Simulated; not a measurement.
**Computed properties of TaSi2**

TaSi$_{2}$:
```
TaSi2
1.0
    4.80651     0.00000     0.00000
   -2.40325     4.16256     0.00000
    0.00000     0.00000     6.59483
Ta Si
3 6
Cartesian
 -1.20163   2.08128   2.19828
  2.40325   0.00000   0.00000
  1.20163   2.08128   4.39655
  2.40325   2.84087   0.00000
 -1.25863   3.50171   4.39655
  1.14462   0.66085   2.19828
  0.00000   1.32169   0.00000
  3.66189   0.66085   4.39655
  1.25863   3.50171   2.19828
```

Space group P6_422 (No. 181); conventional cell a = 4.807 Å, b = 4.807 Å, c = 6.595 Å, α = 90.00°, β = 90.00°, γ = 120.00°.

Method: plane-wave PAW PBE. The cell and atoms are relaxed at this level. Other levels are named where they apply.

Cell and energy:

- Volume per atom = 14.66 Å³
- Density = 8.95 g/cm³
- Formation energy from the elements (no fitted shifts) = -0.48 eV/atom

Electronic structure:

- Electronic character = metallic (no gap)
- Density of states at the Fermi level = 0.36 states/eV per atom (mean over ±0.08 eV)

Measured values beside these (the calculation is for a static lattice, so differences also hold thermal and zero-point effects unless the basis says static lattice):

```tsv
quantity	measured	PBE	basis and source
ΔH_f (eV/atom)	-0.48	-0.48	room temperature; 298 K; as given in Amanda Wang, Ryan Kingsbury, Matthew McDermott et al., Scientific Reports (2021), doi:10.1038/s41598-021-94550-5
```

The workflow started from a Materials Project entry (that database holds measured and hypothetical structures alike); the Crystallography Open Database files this formula in space group No. 181, but the cells were not matched. Its standing as an ambient phase is unchecked. The PBE relaxation kept the symmetry of its start; its stability against distortions is not shown here. The run is not spin-polarised. The references are the lowest solids computed at this level, not always the standard phases. Scalar-relativistic: spin–orbit coupling is off unless named, which matters more the heavier the elements.

Potentials: the later of the program's two PAW sets.
